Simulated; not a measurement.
With PBE in a plane-wave PAW code, SnPd$_{3}$ in the Cu3Au type structure (Pm-3m) relaxes to a = 4.039 Å. Sn has 12 nearest neighbours from 2.86 Å (cuboctahedral); Pd has 12 nearest neighbours from 2.86 Å (cuboctahedral). Its formation energy from the elements is -0.50 eV/atom, with no fitted shifts.

Electronic character: metallic (no gap).

Measured, for comparison: ΔH_f (eV/atom) -0.60 [room temperature; 298 K; as given in Amanda Wang, Ryan Kingsbury, Matthew McDermott et al., Scientific Reports (2021), doi:10.1038/s41598-021-94550-5] against -0.50. The calculation is for a static lattice.

The first step of the workflow began from a Materials Project structure, measured or hypothetical; the Crystallography Open Database files this formula in space group No. 221, but the cells were not matched. Whether it is the stable phase at ambient conditions was not checked. The PBE relaxation kept the symmetry of its start; whether a distortion lowers the energy is not shown. No spin polarisation was allowed. The references are the lowest solids computed at this level, not always the standard phases. Spin–orbit coupling is left out wherever it is not named.

Potentials: the later of the program's two PAW sets.
